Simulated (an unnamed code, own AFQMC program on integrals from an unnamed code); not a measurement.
# AlBSiH (doublet): AFQMC on the coupled-cluster ladder at distance B1–Al2 = 5.579 Å, cc-pVDZ

How near does AFQMC come to the top of the ladder for AlBSiH (doublet)?

Method: cc-pVDZ, frozen cores; program: unnamed code, Gaussian basis, and an in-house AFQMC program on its integrals; all values are calculated.

The runs, in order: PBE (unrestricted); r2SCAN (unrestricted); PBE0 (unrestricted); B3LYP (unrestricted); wB97M-V (unrestricted); B2PLYP (unrestricted); CCSD(T) on UHF; CCSDT(Q) on UHF; Phaseless AFQMC, CISD trial on UHF; CCSD(T) on ROHF; CCSDT(Q) on ROHF; Phaseless AFQMC, CISD trial on ROHF.

1 further run of the same task is left out (it didn't finish).

**1. What is computed**

The geometry derives from a PBE0/def2-TZVP stationary point (not a proven minimum). One bond is set to the value named and the two fragments are kept rigid.

4 atoms, charge 0, spin multiplicity 2.

Atoms are counted from 1 here; the program's logs count them from 0.

Bond lengths: Al2–Si3 2.306 Å, Al2–H4 1.902 Å, Si3–H4 1.637 Å. Angles: Si3–Al2–H4 44.5°, Al2–Si3–H4 54.5°, Al2–H4–Si3 81.0°.

Geometry (Å):

```xyz
4

B     0.0000    1.3387    5.3927
Al    0.0000   -0.4811    0.1188
Si    0.0000   -0.0913   -2.1543
H     0.0000    1.0621   -0.9932
```

**2. PBE (unrestricted)**

in.yaml reads:

```yaml
crystal:
  periodic: [false, false, false]
  atoms:
    - {symbol: B, position_ang: [0.000000, 1.338730, 5.392681]}
    - {symbol: Al, position_ang: [0.000000, -0.481055, 0.118819]}
    - {symbol: Si, position_ang: [0.000000, -0.091289, -2.154316]}
    - {symbol: H, position_ang: [0.000000, 1.062076, -0.993234]}
basis:
  gaussian: {orbitals: cc-pVDZ}
magnetization: {spin_polarized: true, initial_magnetization: 1}
hamiltonian: {xc: {name: PBE}}
output: {orbitals: {seedname: orbitals}}
```

Command:

```bash
> dft run in.yaml --threads 1 --pin off --events-out ev --progress --plain --max-ram 1843MiB
```

Standard output:

```text
Functional definition: PBE
  name "PBE"
  cite "Perdew, Burke & Ernzerhof, Phys. Rev. Lett. 77, 3865 (1996) doi:10.1103/PhysRevLett.77.3865"
  parent pbe
  parameter kappa = 0.804
  parameter beta = 0.06672455060314922
  exchange = pbe_x(kappa = kappa, mu = beta*pi^2/3)
  correlation = pbe_c(beta = beta)
703 factors; their error is unknown
mean field evaluation 1: about -15139.8884 eV, gradient 2.1e1 eV
mean field evaluation 2: about -14891.8019 eV, gradient 1.1e2 eV
mean field evaluation 4: about -14936.1861 eV, gradient 9.2e1 eV
mean field evaluation 8: about -15149.3441 eV, gradient 1.9e0 eV
mean field evaluation 16: about -15149.8897 eV, gradient 4.5e-3 eV
mean field evaluation 32: about -15149.8899 eV, gradient 1.6e-3 eV
mean field evaluation 64: about -15149.9129 eV, gradient 5.0e-2 eV
mean field evaluation 96: about -15150.0534 eV, gradient 1.2e-1 eV
mean field evaluation 128: about -15150.0542 eV, gradient 1.5e-3 eV
mean field evaluation 160: about -15149.8893 eV, gradient 1.5e-2 eV
mean field evaluation 192: about -15141.9737 eV, gradient 1.3e1 eV
mean field evaluation 224: about -15150.0116 eV, gradient 1.9e0 eV
mean field evaluation 256: about -15149.5265 eV, gradient 3.7e0 eV
mean field -15150.05422083 eV, -556.7542235400 hartree, gradient 1.8e-6 eV, S^2 1.736546; 17 other end points of the search recorded, 0 dependent functions left out
reference -15150.05426427 eV, -556.7542251363 hartree; 17, 16 occupied and 38, 39 virtual orbitals, 703 factors
Total energy: -15150.05426427 eV, -556.7542251363 hartree
```

Wall time 54 s (1 thread of Arm Neoverse V1, shared host); peak memory 0.34 GiB.

From the report: ⟨S²⟩ of the determinant 1.737 (pure doublet: 0.75). The determinant is far from a pure spin state, so its energy mixes those of several spin states (harmless only where they are near-degenerate, as at dissociation).

**3. r2SCAN (unrestricted)**

Changes to in.yaml since step 2:

```diff
@@ -10,3 +10,2 @@
 magnetization: {spin_polarized: true, initial_magnetization: 1}
-hamiltonian: {xc: {name: PBE}}
-output: {orbitals: {seedname: orbitals}}
+hamiltonian: {xc: {name: r2SCAN}}
```

Launched as before.

Standard output, cut to the lines that bear on the results:

```text
Functional definition: r2SCAN
  name "r2SCAN"
  cite "Furness, Kaplan, Ning, Perdew & Sun, J. Phys. Chem. Lett. 11, 8208 (2020) doi:10.1021/acs.jpclett.0c02405"
  cite "Furness, Kaplan, Ning, Perdew & Sun, J. Phys. Chem. Lett. 11, 9248 (2020) doi:10.1021/acs.jpclett.0c03077"
  parent r2scan
[...]
703 factors; their error is unknown
[...]
mean field -15156.92563092 eV, -557.0067432033 hartree, gradient 2.3e-6 eV, S^2 1.764318; 15 other end points of the search recorded, 0 dependent functions left out
reference -15156.92564682 eV, -557.0067437876 hartree; 17, 16 occupied and 38, 39 virtual orbitals, 703 factors
Total energy: -15156.92564682 eV, -557.0067437876 hartree
```

It took 2 min on 1 thread of Arm Neoverse V1, shared host; peak memory 0.34 GiB.

From the report: ⟨S²⟩ of the determinant 1.764 (pure doublet: 0.75). The determinant is far from a pure spin state, so its energy mixes those of several spin states (harmless only where they are near-degenerate, as at dissociation).

**4. PBE0 (unrestricted)**

Changes to in.yaml since step 3:

```diff
@@ -10,2 +10,3 @@
 magnetization: {spin_polarized: true, initial_magnetization: 1}
-hamiltonian: {xc: {name: r2SCAN}}
+hamiltonian: {xc: {name: PBE0}}
+output: {orbitals: {seedname: orbitals}}
```

The command is unchanged.

Standard output, cut to the lines that bear on the results:

```text
Functional definition: PBE0
  name "PBE0"
  cite "Adamo & Barone, J. Chem. Phys. 110, 6158 (1999) doi:10.1063/1.478522"
  cite "Perdew, Burke & Ernzerhof, Phys. Rev. Lett. 77, 3865 (1996) doi:10.1103/PhysRevLett.77.3865"
  parent pbe
[...]
544 factors; integrals over basis functions are off by at most 1.1e-3 eV
[...]
mean field -15151.59205356 eV, -556.8107378505 hartree, gradient 2.2e-6 eV, S^2 1.762444; 11 other end points of the search recorded, 0 dependent functions left out
reference -15151.59208611 eV, -556.8107390467 hartree; 17, 16 occupied and 38, 39 virtual orbitals, 544 factors
Total energy: -15151.59208611 eV, -556.8107390467 hartree
```

It took 28 s on 1 thread of Arm Neoverse V1, shared host; peak memory 0.34 GiB.

From the report: ⟨S²⟩ of the determinant 1.762 (pure doublet: 0.75). The determinant is far from a pure spin state, so its energy mixes those of several spin states (harmless only where they are near-degenerate, as at dissociation).

**5. B3LYP (unrestricted)**

Changes to in.yaml since step 4:

```diff
@@ -10,3 +10,2 @@
 magnetization: {spin_polarized: true, initial_magnetization: 1}
-hamiltonian: {xc: {name: PBE0}}
-output: {orbitals: {seedname: orbitals}}
+hamiltonian: {xc: {name: B3LYP}}
```

The command is unchanged.

Standard output, cut to the lines that bear on the results:

```text
Functional definition: B3LYP
  name "B3LYP"
  cite "Stephens, Devlin, Chabalowski & Frisch, J. Phys. Chem. 98, 11623 (1994) doi:10.1021/j100096a001"
  cite "Becke, Phys. Rev. A 38, 3098 (1988) doi:10.1103/PhysRevA.38.3098"
  cite "Lee, Yang & Parr, Phys. Rev. B 37, 785 (1988) doi:10.1103/PhysRevB.37.785"
  cite "Vosko, Wilk & Nusair, Can. J. Phys. 58, 1200 (1980) doi:10.1139/p80-159"
[...]
544 factors; integrals over basis functions are off by at most 1.1e-3 eV
[...]
mean field -15160.23988975 eV, -557.1285399687 hartree, gradient 1.8e-6 eV, S^2 1.754978; 11 other end points of the search recorded, 0 dependent functions left out
reference -15160.24016129 eV, -557.1285499477 hartree; 17, 16 occupied and 38, 39 virtual orbitals, 544 factors
Total energy: -15160.24016129 eV, -557.1285499477 hartree
```

It took 30 s on 1 thread of Arm Neoverse V1, shared host; peak memory 0.34 GiB.

From the report: ⟨S²⟩ of the determinant 1.755 (pure doublet: 0.75). The determinant is far from a pure spin state, so its energy mixes those of several spin states (harmless only where they are near-degenerate, as at dissociation).

**6. wB97M-V (unrestricted)**

Changes to in.yaml since step 5:

```diff
@@ -10,2 +10,3 @@
 magnetization: {spin_polarized: true, initial_magnetization: 1}
-hamiltonian: {xc: {name: B3LYP}}
+hamiltonian: {xc: {name: wB97M-V}}
+output: {orbitals: {seedname: orbitals}}
```

Same command.

Standard output, cut to the lines that bear on the results:

```text
Functional definition: wB97M-V
  name "wB97M-V"
  cite "Mardirossian & Head-Gordon, J. Chem. Phys. 144, 214110 (2016) doi:10.1063/1.4952647"
  cite "Becke, J. Chem. Phys. 107, 8554 (1997) doi:10.1063/1.475007"
  cite "Vydrov & Van Voorhis, J. Chem. Phys. 133, 244103 (2010) doi:10.1063/1.3521275"
  # Of w^i u^j: cxij and so on, Table III.
[...]
  gx(w, u) = 1 - cx + cx01*u + cx10*w
  gss(w, u) = css00 + css04*u^4 + css10*w + css20*w^2 + css43*w^4*u^3
  gos(w, u) = cos00 + cos10*w + (cos20 + cos21*u)*w^2 + (cos60 + cos61*u)*w^6
[...]
      + integral(e_c_pw_mod_opposite_spin*gos(b97_w_opposite, b97_u_opposite)) + vv10(b, c)
544 factors; integrals over basis functions are off by at most 1.1e-3 eV
195 factors; integrals over basis functions are off by at most 1.6e-5 eV
[...]
mean field -15157.70738557 eV, -557.0354721566 hartree, gradient 9.0e-6 eV, S^2 1.753713; 11 other end points of the search recorded, 0 dependent functions left out
reference -15157.70743180 eV, -557.0354738556 hartree; 17, 16 occupied and 38, 39 virtual orbitals, 544 factors
Total energy: -15157.70743180 eV, -557.0354738556 hartree
```

Wall time 2.2 min (1 thread of Arm Neoverse V1, shared host); peak memory 0.34 GiB.

From the report: ⟨S²⟩ of the determinant 1.754 (pure doublet: 0.75). The determinant is far from a pure spin state, so its energy mixes those of several spin states (harmless only where they are near-degenerate, as at dissociation).

**7. B2PLYP (unrestricted)**

Changes to in.yaml since step 6:

```diff
@@ -10,3 +10,3 @@
 magnetization: {spin_polarized: true, initial_magnetization: 1}
-hamiltonian: {xc: {name: wB97M-V}}
-output: {orbitals: {seedname: orbitals}}
+hamiltonian: {xc: {name: B2PLYP}}
+correlation: {electrons: outside_noble_gas}
```

Launched as before.

Standard output, cut to the lines that bear on the results:

```text
Functional definition: B2PLYP
  name "B2PLYP"
  cite "Grimme, J. Chem. Phys. 124, 034108 (2006) doi:10.1063/1.2148954"
  cite "Becke, Phys. Rev. A 38, 3098 (1988) doi:10.1103/PhysRevA.38.3098"
  cite "Lee, Yang & Parr, Phys. Rev. B 37, 785 (1988) doi:10.1103/PhysRevB.37.785"
[...]
544 factors; integrals over basis functions are off by at most 1.1e-3 eV
[...]
mean field -15150.03245976 eV, -556.7534238353 hartree, gradient 1.1e-8 eV, S^2 1.775981; 13 other end points of the search recorded, 0 dependent functions left out
11 core orbitals not correlated: weight in the atoms' cores, before any rotation towards them, 1.000 or more for the frozen orbitals, at most 0.000 for the correlated occupied ones
reference -15150.03263107 eV, -556.7534301308 hartree; 6, 5 occupied and 38, 39 virtual orbitals, 544 factors
second order -5.70538737 eV of doubles, -0.00000000 eV of singles
Total energy: -15151.57308566 eV, -556.8100407928 hartree
```

It took 60 s on 1 thread of Arm Neoverse V1, shared host; peak memory 0.34 GiB.

From the report: ⟨S²⟩ of the determinant 1.776 (pure doublet: 0.75). The determinant is far from a pure spin state, so its energy mixes those of several spin states (harmless only where they are near-degenerate, as at dissociation).

**8. CCSD(T) on UHF**

Changes to in.yaml since step 7:

```diff
@@ -10,3 +10,2 @@
 magnetization: {spin_polarized: true, initial_magnetization: 1}
-hamiltonian: {xc: {name: B2PLYP}}
-correlation: {electrons: outside_noble_gas}
+correlation: {method: ccsd_t, electrons: outside_noble_gas, hamiltonian_folder: ham}
```

Launched as before.

Standard output, cut to the lines that bear on the results:

```text
Functional definition: HF
  name "HF"
  cite "Fock, Z. Phys. 61, 126 (1930) doi:10.1007/BF01340294"
  parent pbe
[...]
544 factors; integrals over basis functions are off by at most 1.1e-3 eV
[...]
mean field -15126.36515363 eV, -555.8836663773 hartree, gradient 1.1e-9 eV, S^2 1.839817; 40 other end points of the search recorded, 0 dependent functions left out
determinant -15126.36515363 eV, -555.8836663773 hartree, with singles and doubles -15132.14346705 eV, -556.0960154790 hartree
determinant -15126.36337462 eV, -555.8836010000 hartree, with singles and doubles -15132.14090753 eV, -556.0959214182 hartree
determinant -15126.36103932 eV, -555.8835151793 hartree, with singles and doubles -15132.14004930 eV, -556.0958898790 hartree
determinant -15126.18530043 eV, -555.8770568941 hartree, with singles and doubles -15131.87593884 eV, -556.0861839985 hartree
[...]
determinant -15126.18160492 eV, -555.8769210865 hartree, with singles and doubles -15131.90503317 eV, -556.0872531954 hartree
determinant -15126.18126080 eV, -555.8769084406 hartree, with singles and doubles -15131.90444698 eV, -556.0872316531 hartree
determinant -15126.18076717 eV, -555.8768903000 hartree, with singles and doubles -15131.90402403 eV, -556.0872161103 hartree
determinant -15126.17916007 eV, -555.8768312402 hartree, with singles and doubles -15131.90364698 eV, -556.0872022538 hartree
11 core orbitals not correlated: weight in the atoms' cores, before any rotation towards them, 1.000 or more for the frozen orbitals, at most 0.000 for the correlated occupied ones
reference -15126.36515363 eV, -555.8836663773 hartree; 6, 5 occupied and 38, 39 virtual orbitals, 544 factors
second order -4.22789068 eV of doubles, -0.00000000 eV of singles
cycle   1  -5.77720225 eV  change   -2.7e-6 eV  update   6.7e-6
perturbative correction -0.20139892 eV, -0.0074012737 hartree
Total energy: -15132.34375480 eV, -556.1033759178 hartree
```

Run time: 78 s. Hardware: 1 thread of Arm Neoverse V1, shared host; peak memory 0.34 GiB.

From the report: ⟨S²⟩ of the determinant 1.840 (pure doublet: 0.75); correlation -5.9786 eV; T1 0.033; largest double amplitude 0.13. The determinant is far from a pure spin state, so its energy mixes those of several spin states (harmless only where they are near-degenerate, as at dissociation).

This run also writes the integrals to the folder ham.

**9. CCSDT(Q) on UHF**

Changes to in.yaml since step 8:

```diff
@@ -10,2 +10,2 @@
 magnetization: {spin_polarized: true, initial_magnetization: 1}
-correlation: {method: ccsd_t, electrons: outside_noble_gas, hamiltonian_folder: ham}
+correlation: {method: ccsdt_q, electrons: outside_noble_gas}
```

The command is unchanged.

Standard output, cut to the lines that bear on the results:

```text
Functional definition: HF
  name "HF"
  cite "Fock, Z. Phys. 61, 126 (1930) doi:10.1007/BF01340294"
  parent pbe
[...]
1025 factors; integrals over basis functions are off by at most 1.7e-7 eV
[...]
mean field -15126.36519604 eV, -555.8836679360 hartree, gradient 2.3e-6 eV, S^2 1.839817; 40 other end points of the search recorded, 0 dependent functions left out
determinant -15126.36519604 eV, -555.8836679360 hartree, with singles and doubles -15132.14352110 eV, -556.0960174651 hartree
determinant -15126.36341650 eV, -555.8836025389 hartree, with singles and doubles -15132.14096026 eV, -556.0959233562 hartree
determinant -15126.36108165 eV, -555.8835167348 hartree, with singles and doubles -15132.14010267 eV, -556.0958918402 hartree
determinant -15126.18534498 eV, -555.8770585314 hartree, with singles and doubles -15131.87597771 eV, -556.0861854268 hartree
[...]
determinant -15126.18130801 eV, -555.8769101755 hartree, with singles and doubles -15131.90450533 eV, -556.0872337974 hartree
determinant -15126.18080794 eV, -555.8768917981 hartree, with singles and doubles -15131.90407694 eV, -556.0872180545 hartree
determinant -15126.17920091 eV, -555.8768327410 hartree, with singles and doubles -15131.90369962 eV, -556.0872041882 hartree
11 core orbitals not correlated: weight in the atoms' cores, before any rotation towards them, 1.000 or more for the frozen orbitals, at most 0.000 for the correlated occupied ones
reference -15126.36519604 eV, -555.8836679360 hartree; 6, 5 occupied and 38, 39 virtual orbitals, 1025 factors
second order -4.22792017 eV of doubles, -0.00000000 eV of singles
cycle   1  -5.18091006 eV  change   -9.5e-1 eV  update   1.2e-1
[...]
cycle  92  -6.03280539 eV  change   -9.9e-9 eV  update   9.4e-7
perturbative correction -0.01236075 eV, -0.0004542491 hartree
Total energy: -15132.41036218 eV, -556.1058236939 hartree
```

Run time: 5.4 min. Hardware: 1 thread of Arm Neoverse V1, shared host; peak memory 0.68 GiB.

From the report: ⟨S²⟩ of the determinant 1.840 (pure doublet: 0.75); correlation -6.0452 eV; T1 0.048; largest double amplitude 0.13. The determinant is far from a pure spin state, so its energy mixes those of several spin states (harmless only where they are near-degenerate, as at dissociation).

**10. Phaseless AFQMC, CISD trial on UHF**

It reads the integrals that the CCSD(T) run on this determinant wrote.

Command:

```bash
> afqmc ham --method phaseless --trial cisd --walkers 60 --populations 1 --least-time 40 --time-step 0.005 --steps-per-block 50 --equilibration-blocks 40 --max-blocks 300 --target-error 0.0008 --factor-cut 1e-05 --start spin_pure --seed 1395 --release-times 0.24,0.51,0.99,1.62,2.4 --release-step 0.03 --release-every 4 --taylor-order 6
```

Standard output:

```text
orbitals 44  electrons 6 5  factors 304 of 544
reference energy -555.88366638 Eh
CCSD correlation -0.21230825 Eh in 30 cycles, weight of the determinant in the CISD state 0.8000
energy of the start -556.090894 Eh
 block  time / (1/Eh)  mean weight  energy / Eh
     1     0.250  1.0006  -556.088548
     2     0.500  1.0002  -556.089293
     3     0.750  1.0009  -556.090711
     4     1.000  0.9998  -556.094316
     5     1.250  1.0007  -556.096293
     6     1.500  1.0005  -556.099118
     7     1.750  0.9988  -556.098972
     8     2.000  1.0016  -556.101673
     9     2.250  0.9996  -556.103482
    10     2.500  1.0016  -556.106212
    11     2.750  1.0014  -556.102073
    16     4.000  1.0000  -556.101117
    21     5.250  0.9982  -556.100395
    26     6.500  0.9997  -556.102746
    31     7.750  0.9980  -556.107272
    36     9.000  1.0010  -556.109068
    41    10.250  1.0002  -556.098836
    46    11.500  1.0010  -556.105014
    51    12.750  0.9995  -556.107033
    56    14.000  0.9995  -556.108937
    61    15.250  0.9997  -556.106724
    66    16.500  0.9952  -556.101553
    71    17.750  0.9987  -556.099113
    76    19.000  1.0013  -556.107561
    81    20.250  0.9999  -556.106970
    86    21.500  0.9991  -556.101667
    91    22.750  0.9994  -556.101047
    96    24.000  0.9993  -556.104091
   101    25.250  0.9992  -556.099882
   106    26.500  1.0007  -556.102207
   111    27.750  0.9958  -556.107014
   116    29.000  0.9996  -556.111899
   121    30.250  1.0011  -556.100171
   126    31.500  0.9988  -556.102886
   131    32.750  1.0010  -556.108841
   136    34.000  0.9991  -556.104183
   141    35.250  0.9996  -556.098243
   146    36.500  0.9999  -556.099191
   151    37.750  1.0010  -556.105841
   156    39.000  0.9979  -556.102794
   161    40.250  1.0001  -556.103653
   166    41.500  1.0002  -556.106335
   171    42.750  0.9987  -556.106685
   176    44.000  1.0009  -556.105657
   181    45.250  1.0011  -556.104956
   186    46.500  0.9983  -556.100423
   191    47.750  0.9996  -556.100523
   196    49.000  0.9994  -556.102774
blocks merged  error / Eh  count
     1  0.000288  160
     2  0.000374  80
     4  0.000465  40
     8  0.000586  20
    16  0.000630  10
released: time / (1/Eh)  energy / Eh  error  mean overlap
  0.24  -556.104133  0.000728  0.9867
  0.51  -556.104347  0.000723  1.0009
  0.99  -556.104212  0.000754  0.9979
  1.62  -556.105916  0.000620  0.9633
  2.40  -556.105977  0.000984  0.9767
energy -556.103480 +/- 0.000586 Eh
```

Energy -15132.3466 ± 0.0159 eV. The run doesn't count as converged. Caveats: constraint bias not in the error; error not settled.

**11. CCSD(T) on ROHF**

Changes to in.yaml since step 9:

```diff
@@ -9,3 +9,3 @@
   gaussian: {orbitals: cc-pVDZ}
-magnetization: {spin_polarized: true, initial_magnetization: 1}
-correlation: {method: ccsdt_q, electrons: outside_noble_gas}
+magnetization: {spin_polarized: false, initial_magnetization: 1}
+correlation: {method: ccsd_t, electrons: outside_noble_gas, hamiltonian_folder: ham}
```

Command:

```bash
> dft run in.yaml --threads 1 --pin off --events-out ev --progress --plain --max-ram 1843MiB
```

Standard output, cut to the lines that bear on the results:

```text
Functional definition: HF
  name "HF"
  cite "Fock, Z. Phys. 61, 126 (1930) doi:10.1007/BF01340294"
  parent pbe
[...]
544 factors; integrals over basis functions are off by at most 1.1e-3 eV
[...]
mean field -15124.97496313 eV, -555.8325778189 hartree, gradient 1.5e-9 eV, S^2 0.750000; 31 other end points of the search recorded, 0 dependent functions left out
[...]
determinant -15124.97496313 eV, -555.8325778189 hartree, with singles and doubles -15131.30329085 eV, -556.0651395729 hartree
determinant -15124.97144994 eV, -555.8324487115 hartree, with singles and doubles -15131.29303947 eV, -556.0647628418 hartree
determinant -15124.94351481 eV, -555.8314221143 hartree, with singles and doubles -15131.13711525 eV, -556.0590327322 hartree
determinant -15124.94278780 eV, -555.8313953974 hartree, with singles and doubles -15131.13661029 eV, -556.0590141754 hartree
[...]
determinant -15124.74321396 eV, -555.8240611938 hartree, with singles and doubles -15131.46424062 eV, -556.0710543680 hartree
determinant -15122.90506081 eV, -555.7565103116 hartree, with singles and doubles -15131.89118265 eV, -556.0867441982 hartree
[...]
unrestricted determinant -15126.36515363 eV, -555.8836663773 hartree, S^2 1.8398
11 core orbitals not correlated: weight in the atoms' cores, before any rotation towards them, 1.000 or more for the frozen orbitals, at most 0.000 for the correlated occupied ones
reference -15122.90506081 eV, -555.7565103116 hartree; 6, 5 occupied and 38, 39 virtual orbitals, 544 factors
second order -6.67927008 eV of doubles, -0.04915089 eV of singles
cycle   1  -8.98612195 eV  change   -1.1e-7 eV  update   4.9e-6
[...]
cycle   3  -8.98612215 eV  change    7.2e-7 eV  update   1.2e-6
perturbative correction -0.55888266 eV, -0.0205385591 hartree
WARN: the results are in doubt because among natural orbitals the method converges to other amplitudes
Total energy: -15132.45006563 eV, -556.1072827688 hartree
In doubt: among natural orbitals the method converges to other amplitudes
```

Run time: 73 s. Hardware: 1 thread of Arm Neoverse V1, shared host; peak memory 0.34 GiB.

From the report: correlation -9.5450 eV; T1 0.310; largest double amplitude 0.26. Mind the lines of doubt at the end of the log.

This run also writes the integrals to the folder ham.

[end of part 1 of 2]
